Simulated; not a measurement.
## CsCl: computed property card

CsCl:
```yaml
crystal:
  lattice:
    - [4.06865, 0.00000, 0.00000]
    - [0.00000, 4.06865, 0.00000]
    - [0.00000, 0.00000, 4.06865]
  atoms:
    - { symbol: Cs, position: [0.00000, 0.00000, 0.00000] }
    - { symbol: Cl, position: [0.50000, 0.50000, 0.50000] }
```

Space group Pm-3m (No. 221), CsCl type; conventional cell a = 4.069 Å, b = 4.069 Å, c = 4.069 Å, α = 90.00°, β = 90.00°, γ = 90.00°.

Method: PBEsol (plane waves, PAW). The cell and atoms are relaxed at this level. Other levels are named where they apply.

### Cell and energy

* **Volume per atom**: 33.68 Å³
* **Density**: 4.15 g/cm³
* **Formation energy from the elements (no fitted shifts)**: -1.96 eV/atom

### Electronic structure

* **Band gap**: 5.23 eV (direct)
* **Valence-band maximum**: at Γ
* **Conduction-band minimum**: at Γ
* **Electron effective mass, band 1 of 2 at the edge**: 1.3 along [100], 0.77 along [110], 0.55 along [111] (mₑ)
* **Electron effective mass, band 2 of 2 at the edge**: 0.35 along [100], 0.43 along [110], 0.55 along [111] (mₑ)
* **Electron effective mass with spin–orbit coupling, band 1 of 2 at the edge**: 1.3 along [100], 0.77 along [110], 0.56 along [111] (mₑ)
* **Electron effective mass with spin–orbit coupling, band 2 of 2 at the edge**: 0.35 along [100], 0.43 along [110], 0.54 along [111] (mₑ)
* **Hole effective mass, band 1 of 3 at the edge**: 3.5 along [100], 3.5 along [110], 2.9 along [111] (mₑ)
* **Hole effective mass, band 2 of 3 at the edge**: 3.5 along [100], 2.7 along [110], 2.9 along [111] (mₑ)
* **Hole effective mass, band 3 of 3 at the edge**: 0.54 along [100], 0.57 along [110], 0.58 along [111] (mₑ)
* **Hole effective mass with spin–orbit coupling, band 1 of 2 at the edge**: 3.1 along [100], 3.0 along [110], 3.0 along [111] (mₑ)
* **Hole effective mass with spin–orbit coupling, band 2 of 2 at the edge**: 0.72 along [100], 0.72 along [110], 0.73 along [111] (mₑ)
* **HSE06 gap on the PBEsol cell**: 6.64 eV
* **Gap with spin–orbit coupling**: 5.15 eV

### Mechanics

Bulk modulus (Birch–Murnaghan fit): 18.5 GPa
Pressure derivative B′: 5.3
Elastic constants (relaxed ions, GPa): C11 = 37.5, C12 = 9.0, C44 = 8.9
Mechanical stability: stable (all eigenvalues of C positive)
Hill bulk and shear moduli: 18.5 and 10.8 GPa
Young's modulus: 27.1 GPa
Poisson's ratio: 0.26
Debye temperature from the elastic constants: 165 K

### Dielectric response

* **Electronic dielectric constant ε∞ (DFPT)**: 2.98
* **Static dielectric constant ε0 (ions relaxed, cell fixed)**: 8.43
* **Born charges (a third of the trace)**: Cs +1.34, Cl -1.34 e

### Phonons

- Highest zone-centre frequency (without LO–TO term) = 93 cm⁻¹
- Zone-centre stability = no imaginary mode at Γ
- Dynamical stability on the path = stable (no imaginary branch)
- Zero-point energy = 14.9 meV/atom
- Vibrational entropy at 300 K = 51.4 J/(K·mol of atoms)

Measured values beside these (the calculation is for a static lattice, so differences also hold thermal and zero-point effects unless the basis says static lattice):

| quantity | measured | PBEsol | basis and source |
|---|---|---|---|
| B₀ (GPa) | 18.2 | 18.5 | room temperature; as given in arXiv:1605.08080 |
| ε∞ | 2.62 | 2.98 | room temperature; 297 K; as given in H. H. Li, Journal of Physical and Chemical Reference Data (1976), doi:10.1063/1.555536 |
| ε0 | 7.20 | 8.43 | room temperature; as given in Jiawang Hong, David Vanderbilt, Physical Review B (2013), arXiv:1307.0132 |
| C11 (GPa) | 36.4 | 37.5 | temperature not stated; as given in Zhong-Li Liu, Ya-Dong Wei, Xiao-Dong Xu et al., Computational Materials Science (2023), arXiv:2002.00005 |
| C12 (GPa) | 8.8 | 9.0 | temperature not stated; as given in Zhong-Li Liu, Ya-Dong Wei, Xiao-Dong Xu et al., Computational Materials Science (2023), arXiv:2002.00005 |
| C44 (GPa) | 8.0 | 8.9 | temperature not stated; as given in Zhong-Li Liu, Ya-Dong Wei, Xiao-Dong Xu et al., Computational Materials Science (2023), arXiv:2002.00005 |
| ω_TO (cm⁻¹) | 106 | 93 | temperature not stated; as given in arXiv:cond-mat/9408044 |
| ΔH_f (eV/atom) | -2.29 | -1.96 | room temperature; 298 K; as given in McBride, Gordon, Reno, NASA TM-4513 (1993) |

Symmetry was held in the PBEsol relaxation. The references are the lowest solids computed at this level, not always the standard phases (solids in place of the gases). Scalar-relativistic: spin–orbit coupling is off unless named, which matters more the heavier the elements.

Potentials: the later of the program's two PAW sets.
